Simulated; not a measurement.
# C₂H₃NO₂: a spread of methods and bases

How do the results and run time of C₂H₃NO₂ respond when the settings are drawn wide?

Computed with an electronic-structure code, Gaussian basis. Level: the settings change from run to run.

### Step 1. The molecule

An earlier PBE0-D4 in a triple-zeta def2 set relaxation fixed the geometry.

SMILES `O=C=NCO`, 8 atoms, charge 0, spin multiplicity 1.

Atoms are counted from 1 here; the program's logs count them from 0.

Bond lengths: O1–C2 1.164 Å, C2–N3 1.203 Å, N3–C4 1.440 Å, C4–O5 1.393 Å, C4–H6 1.092 Å, C4–H7 1.093 Å, O5–H8 0.962 Å. Angles: O1–C2–N3 173.7°, C2–N3–C4 134.2°, N3–C4–O5 113.6°, N3–C4–H6 109.3°, N3–C4–H7 106.9°, O5–C4–H6 106.3°, O5–C4–H7 112.0°, H6–C4–H7 108.7°, C4–O5–H8 108.8°.

### Step 2. rPW86-PBE/6-31++G**

Set apart from the defaults: high accuracy.

in.yaml

```yaml
crystal:
  periodic: [false, false, false]
  atoms:
    - {symbol: O, position_ang: [-0.468767, -1.505286, 2.302047]}
    - {symbol: C, position_ang: [-0.112681, -1.131676, 1.258792]}
    - {symbol: N, position_ang: [0.258984, -0.872390, 0.144749]}
    - {symbol: C, position_ang: [0.447107, 0.350669, -0.591468]}
    - {symbol: O, position_ang: [-0.592765, 1.263897, -0.431931]}
    - {symbol: H, position_ang: [1.351310, 0.850000, -0.237279]}
    - {symbol: H, position_ang: [0.588788, 0.071444, -1.639166]}
    - {symbol: H, position_ang: [-1.379674, 0.916143, -0.861643]}
basis:
  gaussian: {orbitals: "6-31++G**"}
hamiltonian: {xc: {name: rPW86-PBE}}
accuracy: high
```

Run with:

```sh
$ dft run in.yaml --threads 2 --pin off --events-out ev --progress --plain --max-ram 4352MiB
```

Standard output:

```text
Functional definition: rPW86-PBE
  name "rPW86-PBE"
  cite "Murray, Lee & Langreth, J. Chem. Theory Comput. 5, 2754 (2009) doi:10.1021/ct900365q"
  cite "Perdew, Burke & Ernzerhof, Phys. Rev. Lett. 77, 3865 (1996) doi:10.1103/PhysRevLett.77.3865"
  parent pbe
  exchange = rpw86_x
  correlation = pbe_c
2325 factors; integrals over basis functions are off by at most 3.1e-9 eV
mean field evaluation 1: about -7710.3778 eV, gradient 7.8e1 eV
mean field evaluation 2: about -7677.3187 eV, gradient 1.5e2 eV
mean field evaluation 4: about -7721.2902 eV, gradient 2.2e1 eV
mean field evaluation 8: about -7722.1536 eV, gradient 9.3e-1 eV
mean field evaluation 16: about -7722.1511 eV, gradient 2.2e-5 eV
mean field -7722.15106563 eV, -283.7838173998 hartree, gradient 2.4e-8 eV, S^2 0.000000; 0 other end points of the search recorded, 0 dependent functions left out
reference -7722.15108384 eV, -283.7838180693 hartree; 19, 19 occupied and 94, 94 virtual orbitals, 2325 factors
Total energy: -7722.15108384 eV, -283.7838180693 hartree
```

It took 10 s on 2 threads of Arm Neoverse V1, shared host; peak memory 0.43 GiB.

### Step 3. wB97M-V/6-31++G**

Set apart from the defaults: high accuracy.

Edit in.yaml of step 2 so:

```diff
@@ -13,3 +13,4 @@
   gaussian: {orbitals: "6-31++G**"}
-hamiltonian: {xc: {name: rPW86-PBE}}
+hamiltonian: {xc: {name: wB97M-V}}
 accuracy: high
+output: {forces: true}
```

The command is unchanged.

Standard output, cut to the lines that bear on the results:

```text
Functional definition: wB97M-V
  name "wB97M-V"
  cite "Mardirossian & Head-Gordon, J. Chem. Phys. 144, 214110 (2016) doi:10.1063/1.4952647"
  cite "Becke, J. Chem. Phys. 107, 8554 (1997) doi:10.1063/1.475007"
  cite "Vydrov & Van Voorhis, J. Chem. Phys. 133, 244103 (2010) doi:10.1063/1.3521275"
  # Of w^i u^j: cxij and so on, Table III.
[...]
  gx(w, u) = 1 - cx + cx01*u + cx10*w
  gss(w, u) = css00 + css04*u^4 + css10*w + css20*w^2 + css43*w^4*u^3
  gos(w, u) = cos00 + cos10*w + (cos20 + cos21*u)*w^2 + (cos60 + cos61*u)*w^6
[...]
      + integral(e_c_pw_mod_opposite_spin*gos(b97_w_opposite, b97_u_opposite)) + vv10(b, c)
2325 factors; integrals over basis functions are off by at most 3.1e-9 eV
438 factors; integrals over basis functions are off by at most 1.9e-9 eV
[...]
mean field -7704.42305570 eV, -283.1323250515 hartree, gradient 3.5e-8 eV, S^2 0.000000; 0 other end points of the search recorded, 0 dependent functions left out
[...]
reference -7704.42306428 eV, -283.1323253668 hartree; 19, 19 occupied and 94, 94 virtual orbitals, 2325 factors
Total energy: -7704.42306428 eV, -283.1323253668 hartree
Atom 0 at    -0.468767    -1.505286     2.302047 Å, force    -0.352308    -0.382986     1.037374 eV/Å
Atom 1 at    -0.112681    -1.131676     1.258792 Å, force     0.077232     0.203652    -0.190808 eV/Å
Atom 2 at     0.258984    -0.872390     0.144749 Å, force     0.196597    -0.101700    -0.667592 eV/Å
Atom 3 at     0.447107     0.350669    -0.591468 Å, force     0.419454     0.018194    -0.223153 eV/Å
Atom 4 at    -0.592765     1.263897    -0.431931 Å, force    -0.156224     0.265741     0.129519 eV/Å
Atom 5 at     1.351310     0.850000    -0.237279 Å, force     0.009352     0.027280     0.010170 eV/Å
Atom 6 at     0.588788     0.071444    -1.639166 Å, force    -0.009189    -0.000216    -0.012741 eV/Å
Atom 7 at    -1.379674     0.916143    -0.861643 Å, force    -0.184914    -0.029965    -0.082769 eV/Å
Dipole moment:     0.037940     0.112694    -0.510544 e Å
```

Run time: 54 s. Hardware: 2 threads of Arm Neoverse V1, shared host; peak memory 0.71 GiB.

Largest force 1.161 eV/Å, dipole 2.52 D.

### Step 4. revPBE0/6-31++G**

Set apart from the defaults: unrestricted orbitals, density fitting with cc-pVTZ-jkfit, D3(BJ) dispersion, relativity set to scalar.

Edit in.yaml of step 3 so:

```diff
@@ -12,5 +12,5 @@
 basis:
-  gaussian: {orbitals: "6-31++G**"}
-hamiltonian: {xc: {name: wB97M-V}}
-accuracy: high
+  gaussian: {orbitals: "6-31++G**", fitting: {mean_field: cc-pVTZ-jkfit}}
+magnetization: {spin_polarized: true, initial_magnetization: 0}
+hamiltonian: {xc: {name: revPBE0}, dispersion: d3bj, pseudopotentials: {relativity: scalar}}
 output: {forces: true}
```

The command is unchanged.

Standard output, cut to the lines that bear on the results:

```text
Functional definition: revPBE0
  name "revPBE0"
  cite "Zhang & Yang, Phys. Rev. Lett. 80, 890 (1998) doi:10.1103/PhysRevLett.80.890"
  cite "Adamo & Barone, J. Chem. Phys. 110, 6158 (1999) doi:10.1063/1.478522"
  cite "Perdew, Burke & Ernzerhof, Phys. Rev. Lett. 77, 3865 (1996) doi:10.1103/PhysRevLett.77.3865"
[...]
485 factors; integrals over basis functions are off by at most 1.9e-1 eV
[...]
mean field -7707.32073599 eV, -283.2388128378 hartree, gradient 3.9e-5 eV, S^2 0.000000; 0 other end points of the search recorded, 0 dependent functions left out
[...]
reference -7707.32080872 eV, -283.2388155108 hartree; 19, 19 occupied and 94, 94 virtual orbitals, 485 factors
Total energy: -7707.60898311 eV, -283.2494057244 hartree
Relativity: scalar
Atom 0 at    -0.468767    -1.505286     2.302047 Å, force    -0.369517    -0.411536     1.079361 eV/Å
Atom 1 at    -0.112681    -1.131676     1.258792 Å, force     0.092545     0.221116    -0.216210 eV/Å
Atom 2 at     0.258984    -0.872390     0.144749 Å, force     0.241591    -0.010542    -0.740290 eV/Å
Atom 3 at     0.447107     0.350669    -0.591468 Å, force     0.222279    -0.024069    -0.127206 eV/Å
Atom 4 at    -0.592765     1.263897    -0.431931 Å, force    -0.154081     0.221654     0.058942 eV/Å
Atom 5 at     1.351310     0.850000    -0.237279 Å, force     0.039723     0.040618     0.027787 eV/Å
Atom 6 at     0.588788     0.071444    -1.639166 Å, force     0.005239    -0.021621    -0.051392 eV/Å
Atom 7 at    -1.379674     0.916143    -0.861643 Å, force    -0.077778    -0.015619    -0.030992 eV/Å
Dipole moment:     0.035065     0.114196    -0.508263 e Å
```

Run time: 2.8 s. Hardware: 2 threads of Arm Neoverse V1, shared host.

Largest force 1.213 eV/Å, dipole 2.51 D, ⟨S²⟩ 0.000.

### Step 5. r2SCAN/pcseg-2

Set apart from the defaults: high accuracy, the search for lower states set to full.

Edit in.yaml of step 4 so:

```diff
@@ -12,5 +12,5 @@
 basis:
-  gaussian: {orbitals: "6-31++G**", fitting: {mean_field: cc-pVTZ-jkfit}}
-magnetization: {spin_polarized: true, initial_magnetization: 0}
-hamiltonian: {xc: {name: revPBE0}, dispersion: d3bj, pseudopotentials: {relativity: scalar}}
-output: {forces: true}
+  gaussian: {orbitals: pcseg-2}
+hamiltonian: {xc: {name: r2SCAN}}
+accuracy: high
+scf: {lower_state_search: full}
```

Same command.

Standard output:

```text
Functional definition: r2SCAN
  name "r2SCAN"
  cite "Furness, Kaplan, Ning, Perdew & Sun, J. Phys. Chem. Lett. 11, 8208 (2020) doi:10.1021/acs.jpclett.0c02405"
  cite "Furness, Kaplan, Ning, Perdew & Sun, J. Phys. Chem. Lett. 11, 9248 (2020) doi:10.1021/acs.jpclett.0c03077"
  parent r2scan
  parameter k0 = 0.174
  parameter k1 = 0.065
  parameter a1 = 4.9479
  exchange = r2scan_x(k0 = k0, k1 = k1, a1 = a1)
  correlation = r2scan_c
3414 factors; integrals over basis functions are off by at most 7.6e-9 eV
mean field evaluation 1: about -7697.0939 eV, gradient 7.0e1 eV
mean field evaluation 2: about -7697.0927 eV, gradient 7.0e1 eV
mean field evaluation 4: about -7704.1251 eV, gradient 2.7e1 eV
mean field evaluation 8: about -7705.7024 eV, gradient 4.8e-1 eV
mean field evaluation 16: about -7705.7005 eV, gradient 3.3e-4 eV
mean field -7705.70048797 eV, -283.1792698215 hartree, gradient 4.2e-8 eV, S^2 0.000000; 0 other end points of the search recorded, 0 dependent functions left out
reference -7705.70048894 eV, -283.1792698572 hartree; 19, 19 occupied and 173, 173 virtual orbitals, 3414 factors
Total energy: -7705.70048894 eV, -283.1792698572 hartree
```

It took 17 s on 2 threads of Arm Neoverse V1, shared host; peak memory 0.89 GiB.

### Step 6. RPBE/cc-pVDZ

Options: atoms shaken by 0.08 Å, D3(BJ) dispersion.

in.yaml

```yaml
crystal:
  periodic: [false, false, false]
  atoms:
    - {symbol: O, position_ang: [-0.566634, -1.391800, 2.266836]}
    - {symbol: C, position_ang: [-0.237642, -1.255157, 1.284460]}
    - {symbol: N, position_ang: [0.238145, -0.851820, 0.132313]}
    - {symbol: C, position_ang: [0.393128, 0.256871, -0.442666]}
    - {symbol: O, position_ang: [-0.566926, 1.148690, -0.369418]}
    - {symbol: H, position_ang: [1.293498, 0.728136, -0.340075]}
    - {symbol: H, position_ang: [0.592712, 0.080253, -1.612959]}
    - {symbol: H, position_ang: [-1.459818, 0.790208, -0.892753]}
basis:
  gaussian: {orbitals: cc-pVDZ}
hamiltonian: {xc: {name: RPBE}, dispersion: d3bj}
output: {forces: true}
```

Same command.

Standard output, cut to the lines that bear on the results:

```text
Functional definition: RPBE
  name "RPBE"
  cite "Hammer, Hansen & Nørskov, Phys. Rev. B 59, 7413 (1999) doi:10.1103/PhysRevB.59.7413"
  cite "Perdew, Burke & Ernzerhof, Phys. Rev. Lett. 77, 3865 (1996) doi:10.1103/PhysRevLett.77.3865"
[...]
1002 factors; their error is unknown
[...]
mean field -7703.55413399 eV, -283.1003927677 hartree, gradient 6.3e-5 eV, S^2 0.000000; 0 other end points of the search recorded, 0 dependent functions left out
[...]
reference -7703.55415939 eV, -283.1003937011 hartree; 19, 19 occupied and 66, 66 virtual orbitals, 1002 factors
Total energy: -7704.22393922 eV, -283.1250076558 hartree
Atom 0 at    -0.566634    -1.391800     2.266836 Å, force    -7.005340    -4.327460    19.820453 eV/Å
Atom 1 at    -0.237642    -1.255157     1.284460 Å, force     8.944364     7.373819   -24.017014 eV/Å
Atom 2 at     0.238145    -0.851820     0.132313 Å, force    -2.641545   -11.812745     8.882890 eV/Å
Atom 3 at     0.393128     0.256871    -0.442666 Å, force     1.183581     3.203786    -8.292057 eV/Å
Atom 4 at    -0.566926     1.148690    -0.369418 Å, force    -6.609280     3.055052    -0.681100 eV/Å
Atom 5 at     1.293498     0.728136    -0.340075 Å, force     3.331111     1.994892     1.626840 eV/Å
Atom 6 at     0.592712     0.080253    -1.612959 Å, force    -0.260679    -0.457810     0.874638 eV/Å
Atom 7 at    -1.459818     0.790208    -0.892753 Å, force     3.057789     0.970466     1.785351 eV/Å
Dipole moment:    -0.157065    -0.137598    -0.023835 e Å
```

It took 1.2 s on 2 threads of Arm Neoverse V1, shared host.

Largest force 26.668 eV/Å, dipole 1.01 D.

### Step 7. revPBE/6-31++G**

Options: density fitting with cc-pVTZ-jkfit, D3(BJ) with three-body dispersion, high accuracy, the search for lower states set to light.

in.yaml

```yaml
crystal:
  periodic: [false, false, false]
  atoms:
    - {symbol: O, position_ang: [-0.468767, -1.505286, 2.302047]}
    - {symbol: C, position_ang: [-0.112681, -1.131676, 1.258792]}
    - {symbol: N, position_ang: [0.258984, -0.872390, 0.144749]}
    - {symbol: C, position_ang: [0.447107, 0.350669, -0.591468]}
    - {symbol: O, position_ang: [-0.592765, 1.263897, -0.431931]}
    - {symbol: H, position_ang: [1.351310, 0.850000, -0.237279]}
    - {symbol: H, position_ang: [0.588788, 0.071444, -1.639166]}
    - {symbol: H, position_ang: [-1.379674, 0.916143, -0.861643]}
basis:
  gaussian: {orbitals: "6-31++G**", fitting: {mean_field: cc-pVTZ-jkfit}}
hamiltonian: {xc: {name: revPBE}, dispersion: d3bjatm}
accuracy: high
scf: {lower_state_search: light}
```

Same command.

Standard output:

```text
Functional definition: revPBE
  name "revPBE"
  cite "Zhang & Yang, Phys. Rev. Lett. 80, 890 (1998) doi:10.1103/PhysRevLett.80.890"
  cite "Perdew, Burke & Ernzerhof, Phys. Rev. Lett. 77, 3865 (1996) doi:10.1103/PhysRevLett.77.3865"
  parameter kappa = 1.245
  parameter beta = 0.06672455060314922
  exchange = pbe_x(kappa = kappa, mu = beta*pi^2/3)
  correlation = pbe_c(beta = beta)
485 factors; integrals over basis functions are off by at most 1.9e-1 eV
mean field evaluation 1: about -7694.5004 eV, gradient 7.2e1 eV
mean field evaluation 2: about -7666.3563 eV, gradient 1.4e2 eV
mean field evaluation 4: about -7704.1145 eV, gradient 2.0e1 eV
mean field evaluation 8: about -7704.8259 eV, gradient 8.5e-2 eV
mean field evaluation 16: about -7704.8232 eV, gradient 8.6e-6 eV
mean field -7704.82316286 eV, -283.1470287183 hartree, gradient 7.9e-9 eV, S^2 0.000000; 0 other end points of the search recorded, 0 dependent functions left out
reference -7704.82317070 eV, -283.1470290064 hartree; 19, 19 occupied and 94, 94 virtual orbitals, 485 factors
Total energy: -7705.16338699 eV, -283.1595317245 hartree
```

Wall time 2.6 s (2 threads of Arm Neoverse V1, shared host).

### Step 8. HSE06/x2c-TZVPPall

Set apart from the defaults: atoms shaken by 0.08 Å, density fitting with def2-universal-jkfit, D3(BJ) with three-body dispersion.

in.yaml

```yaml
crystal:
  periodic: [false, false, false]
  atoms:
    - {symbol: O, position_ang: [-0.437411, -1.472874, 2.147938]}
    - {symbol: C, position_ang: [-0.084134, -1.094240, 1.210050]}
    - {symbol: N, position_ang: [0.407264, -0.824273, 0.141944]}
    - {symbol: C, position_ang: [0.533226, 0.394119, -0.616289]}
    - {symbol: O, position_ang: [-0.435397, 1.241778, -0.394544]}
    - {symbol: H, position_ang: [1.358285, 0.993171, -0.143722]}
    - {symbol: H, position_ang: [0.566069, 0.001312, -1.633417]}
    - {symbol: H, position_ang: [-1.342943, 0.829211, -0.696197]}
basis:
  gaussian: {orbitals: x2c-TZVPPall, fitting: {mean_field: def2-universal-jkfit}}
hamiltonian: {xc: {name: HSE06}, dispersion: d3bjatm}
output: {forces: true}
```

Launched as before.

Standard output, cut to the lines that bear on the results:

```text
Functional definition: HSE06
  name "HSE06"
  cite "Heyd, Scuseria & Ernzerhof, J. Chem. Phys. 118, 8207 (2003) doi:10.1063/1.1564060"
  cite "Krukau, Vydrov, Izmaylov & Scuseria, J. Chem. Phys. 125, 224106 (2006) doi:10.1063/1.2404663"
  cite "Heyd & Scuseria, J. Chem. Phys. 120, 7274 (2004) doi:10.1063/1.1668634"
  cite "Ernzerhof & Perdew, J. Chem. Phys. 109, 3313 (1998) doi:10.1063/1.476928"
  cite "Perdew, Burke & Ernzerhof, Phys. Rev. Lett. 77, 3865 (1996) doi:10.1103/PhysRevLett.77.3865"
  parent pbe
[...]
  # The whole range is PBE's own exchange, as in plane waves. The composition of these papers is wPBEh.
[...]
435 factors; integrals over basis functions are off by at most 9.1e-1 eV
435 factors; integrals over basis functions are off by at most 1.8e-7 eV
[...]
reference -7704.23920766 eV, -283.1255687607 hartree; 19, 19 occupied and 178, 178 virtual orbitals, 435 factors
Total energy: -7704.31791524 eV, -283.1284612107 hartree
Relativity: scalar
Atom 0 at    -0.437411    -1.472874     2.147938 Å, force    -4.639986    -4.459398    11.411625 eV/Å
Atom 1 at    -0.084134    -1.094240     1.210050 Å, force     4.695969     4.221107   -10.778369 eV/Å
Atom 2 at     0.407264    -0.824273     0.141944 Å, force     0.072632    -0.501651    -0.169601 eV/Å
Atom 3 at     0.533226     0.394119    -0.616289 Å, force     2.403248    -1.595295     1.155495 eV/Å
Atom 4 at    -0.435397     1.241778    -0.394544 Å, force    -6.471757     1.326619    -0.720471 eV/Å
Atom 5 at     1.358285     0.993171    -0.143722 Å, force     0.466924    -1.018845    -1.406761 eV/Å
Atom 6 at     0.566069     0.001312    -1.633417 Å, force     0.855035     0.694521    -0.351321 eV/Å
Atom 7 at    -1.342943     0.829211    -0.696197 Å, force     2.617935     1.332943     0.859404 eV/Å
Dipole moment:    -0.122493     0.104842    -0.317485 e Å
```

Wall time 3.2 s (2 threads of Arm Neoverse V1, shared host); peak memory 0.34 GiB.

Largest force 13.101 eV/Å, dipole 1.71 D.

### Step 9. wPBEh/def2-mTZVPP

Options: atoms shaken by 0.08 Å.

in.yaml

```yaml
crystal:
  periodic: [false, false, false]
  atoms:
    - {symbol: O, position_ang: [-0.409341, -1.556596, 2.416743]}
    - {symbol: C, position_ang: [-0.078199, -1.008366, 1.239007]}
    - {symbol: N, position_ang: [0.322776, -0.972553, 0.147883]}
    - {symbol: C, position_ang: [0.346884, 0.525745, -0.668732]}
    - {symbol: O, position_ang: [-0.715712, 1.198695, -0.401251]}
    - {symbol: H, position_ang: [1.316398, 0.868604, -0.218809]}
    - {symbol: H, position_ang: [0.632262, 0.145479, -1.605363]}
    - {symbol: H, position_ang: [-1.542007, 0.960556, -0.966894]}
basis:
  gaussian: {orbitals: def2-mTZVPP}
hamiltonian: {xc: {name: wPBEh}}
```

Same command.

Standard output, cut to the lines that bear on the results:

```text
Functional definition: wPBEh
  name "wPBEh"
  cite "Heyd, Scuseria & Ernzerhof, J. Chem. Phys. 118, 8207 (2003) doi:10.1063/1.1564060"
  cite "Krukau, Vydrov, Izmaylov & Scuseria, J. Chem. Phys. 125, 224106 (2006) doi:10.1063/1.2404663"
  cite "Heyd & Scuseria, J. Chem. Phys. 120, 7274 (2004) doi:10.1063/1.1668634"
  cite "Ernzerhof & Perdew, J. Chem. Phys. 109, 3313 (1998) doi:10.1063/1.476928"
  cite "Perdew, Burke & Ernzerhof, Phys. Rev. Lett. 77, 3865 (1996) doi:10.1103/PhysRevLett.77.3865"
  parent pbe
[...]
998 factors; their error is unknown
89 factors; integrals over basis functions are off by at most 4.1e-7 eV
[...]
mean field -7699.38775169 eV, -282.9472810420 hartree, gradient 6.5e-5 eV, S^2 0.000000; 0 other end points of the search recorded, 0 dependent functions left out
reference -7699.38777926 eV, -282.9472820553 hartree; 19, 19 occupied and 106, 106 virtual orbitals, 998 factors
Total energy: -7699.38777926 eV, -282.9472820553 hartree
```

Wall time 1.8 s (2 threads of Arm Neoverse V1, shared host).

### Step 10. RPBE/cc-pVTZ

Options: a grid of angular degree 23.

in.yaml

```yaml
crystal:
  periodic: [false, false, false]
  atoms:
    - {symbol: O, position_ang: [-0.468767, -1.505286, 2.302047]}
    - {symbol: C, position_ang: [-0.112681, -1.131676, 1.258792]}
    - {symbol: N, position_ang: [0.258984, -0.872390, 0.144749]}
    - {symbol: C, position_ang: [0.447107, 0.350669, -0.591468]}
    - {symbol: O, position_ang: [-0.592765, 1.263897, -0.431931]}
    - {symbol: H, position_ang: [1.351310, 0.850000, -0.237279]}
    - {symbol: H, position_ang: [0.588788, 0.071444, -1.639166]}
    - {symbol: H, position_ang: [-1.379674, 0.916143, -0.861643]}
basis:
  gaussian: {orbitals: cc-pVTZ, final_grid: {core_spheres: 8, valence_spheres: 7, degree: 23}}
hamiltonian: {xc: {name: RPBE}}
output: {forces: true}
```

The command is unchanged.

Standard output, cut to the lines that bear on the results:

```text
Functional definition: RPBE
  name "RPBE"
  cite "Hammer, Hansen & Nørskov, Phys. Rev. B 59, 7413 (1999) doi:10.1103/PhysRevB.59.7413"
  cite "Perdew, Burke & Ernzerhof, Phys. Rev. Lett. 77, 3865 (1996) doi:10.1103/PhysRevLett.77.3865"
[...]
1017 factors; their error is unknown
[...]
mean field -7709.47770384 eV, -283.3180799445 hartree, gradient 2.1e-5 eV, S^2 0.000000; 0 other end points of the search recorded, 0 dependent functions left out
[...]
reference -7709.47773603 eV, -283.3180811276 hartree; 19, 19 occupied and 173, 173 virtual orbitals, 1017 factors
Total energy: -7709.47773603 eV, -283.3180811276 hartree
Atom 0 at    -0.468767    -1.505286     2.302047 Å, force    -0.609412    -0.665028     1.767508 eV/Å
Atom 1 at    -0.112681    -1.131676     1.258792 Å, force     0.154487     0.312776    -0.336838 eV/Å
Atom 2 at     0.258984    -0.872390     0.144749 Å, force     0.428481    -0.308431    -1.040895 eV/Å
Atom 3 at     0.447107     0.350669    -0.591468 Å, force     0.303664    -0.102282    -0.251899 eV/Å
Atom 4 at    -0.592765     1.263897    -0.431931 Å, force    -0.237689     0.899312     0.320819 eV/Å
Atom 5 at     1.351310     0.850000    -0.237279 Å, force     0.250598     0.152415     0.078634 eV/Å
Atom 6 at     0.588788     0.071444    -1.639166 Å, force     0.091249    -0.090048    -0.298915 eV/Å
Atom 7 at    -1.379674     0.916143    -0.861643 Å, force    -0.381379    -0.198712    -0.238415 eV/Å
Dipole moment:     0.012405     0.118746    -0.459259 e Å
```

It took 1.5 s on 2 threads of Arm Neoverse V1, shared host.

Largest force 1.984 eV/Å, dipole 2.28 D.

### Step 11. All runs side by side

| level | charge | multiplicity | geometry | functions | energy (eV) | time |
| --- | --- | --- | --- | --- | --- | --- |
| rPW86-PBE/6-31++G** | 0 | 1 | relaxed | 113 | -7722.151 | 10 s |
| wB97M-V/6-31++G** | 0 | 1 | relaxed | 113 | -7704.423 | 54 s |
| revPBE0/6-31++G** | 0 | 1 | relaxed | 113 | -7707.609 | 2.8 s |
| r2SCAN/pcseg-2 | 0 | 1 | relaxed | 192 | -7705.700 | 17 s |
| RPBE/cc-pVDZ | 0 | 1 | shaken | 85 | -7704.224 | 1.2 s |
| revPBE/6-31++G** | 0 | 1 | relaxed | 113 | -7705.163 | 2.6 s |
| HSE06/x2c-TZVPPall | 0 | 1 | shaken | 197 | -7704.318 | 3.2 s |
| wPBEh/def2-mTZVPP | 0 | 1 | shaken | 125 | -7699.388 | 1.8 s |
| RPBE/cc-pVTZ | 0 | 1 | relaxed | 192 | -7709.478 | 1.5 s |

### Step 12. Results

| quantity | value |
| --- | --- |
| runs | 9 |
| quickest | RPBE/cc-pVDZ, 1.2 s |
| slowest | wB97M-V/6-31++G**, 54 s |
| spread of total energies, same state and geometry | 17.7 eV |
| dipole, same state and geometry | 2.28 to 2.52 D |

What this shows: Run time spans a factor of 45, from RPBE/cc-pVDZ to wB97M-V/6-31++G**. The jobs differ in tasks and options as well as level. The totals spread over 18 eV; they can't be compared across methods or bases. At the PBE0-D4/def2-TZVP geometry and in the same state, runs without warnings or point charges leave forces up to 1.98 eV/Å (RPBE/cc-pVTZ), against 26.7 eV/Å where the atoms were moved. At that geometry and state the dipole changes by 10 % between the lowest and highest value.
